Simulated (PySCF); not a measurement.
# 3-methyl-1-butanol: geometry, electronic excitations

What electronic excitations should 3-methyl-1-butanol (`CC(C)CCO`) show?

Computed with PySCF 2.14.0, with density-fitted response routines of our own, on a single molecule in the gas phase. Atoms are numbered from 0 throughout.

## 1. The starting structure

18 atoms, charge 0, multiplicity 1; geometry from: MMFF94s.

Bonds of the start (Å): C0–C1 1.53, C1–C2 1.53, C1–C3 1.54, C3–C4 1.53, C4–O5 1.42, C0–H6 1.10, C0–H7 1.10, C0–H8 1.10, C1–H9 1.10, C2–H10 1.10, C2–H11 1.10, C2–H12 1.09, C3–H13 1.10, C3–H14 1.10, C4–H15 1.09, C4–H16 1.09, O5–H17 0.97.

## 2. Optimising the geometry at PBE0-D3(BJ)/def2-SVP

Job settings and geometry (Å):

```
{"job": {"xc": "PBE0", "basis": "def2-SVP", "d3": "d3bj", "grid": 1, "kind": "geom"}, "charge": 0, "multiplicity": 1}
C     -1.402612    -1.398400     0.520001
C     -0.618864    -0.365507    -0.293306
C     -1.432827     0.923684    -0.412034
C      0.758379    -0.131751     0.348479
C      1.670071     0.776823    -0.469452
O      2.946096     0.861850     0.153699
H     -2.372241    -1.605984     0.055016
H     -1.584659    -1.045711     1.540959
H     -0.853910    -2.344271     0.580437
H     -0.472337    -0.773116    -1.301590
H     -2.431145     0.716839    -0.812767
H     -1.554165     1.407849     0.562862
H     -0.953861     1.636378    -1.090109
H      0.644309     0.287187     1.356854
H      1.263311    -1.096441     0.490430
H      1.806490     0.394452    -1.485970
H      1.269386     1.792029    -0.532630
H      3.318578    -0.035909     0.182456
```

**Question.** This job is followed by: TDDFT PBE0/aug-cc-pVDZ, vertical, gas phase, core orbitals frozen in the response; TDDFT PBE0/6-31+G*, vertical, gas phase, core orbitals frozen in the response. What will the session give for the following? point group; rotational constants (main isotopes); lowest singlet (PBE0/aug-cc-pVDZ); brightest single state of those computed; lowest triplet; range of the lowest singlet.

**Answer**, as computed:

| quantity | value |
| --- | --- |
| point group | C1 |
| rotational constants (main isotopes) | 6.86, 1.73, 1.49 GHz |
| lowest singlet (PBE0/aug-cc-pVDZ) | 6.45 eV (192 nm), f = 0.006 |
| brightest single state of those computed | state 3, 7.25 eV, f = 0.022 |
| lowest triplet | 6.24 eV |
| range of the lowest singlet | 6.45 to 6.70 eV |

Over 6 steps the energy fell by 0.057 eV; of the close pairs, C4–O5 changed most, 1.423 to 1.402 Å. The first singlet state (HOMO→LUMO 0.71, HOMO→LUMO+1 0.23) lies at 6.45 eV and is weak; of the 10 states computed, the strongest absorption comes from state 3 at 7.25 eV. The lowest triplet lies 0.20 eV below the lowest singlet (triplets in Tamm-Dancoff, singlets in full TDDFT). The dipole moment, 1.74 D, compares with 1.80 D measured (one conformer here). The lowest singlet runs from 6.45 eV (PBE0/aug-cc-pVDZ) to 6.70 eV (PBE0/6-31+G*), while the orbital gap spans 7.63 to 8.08 eV. The lowest state need not be the same one in every run.

**Sources of the measured values.**

Muller, Mokrushina, Arlt, J. Chem. Eng. Data 57 (2012) 1231, supporting information reports: dipole moment (phase not stated) 1.8 D.

Wall times with 18 atoms in the input: TDDFT PBE0/6-31+G*, 19 s; TDDFT PBE0/aug-cc-pVDZ, 43 s; PBE0-D3(BJ)/def2-SVP geometry optimisation, 54 s. They ran on one thread (processor not recorded). Each time covers all that its run computed.
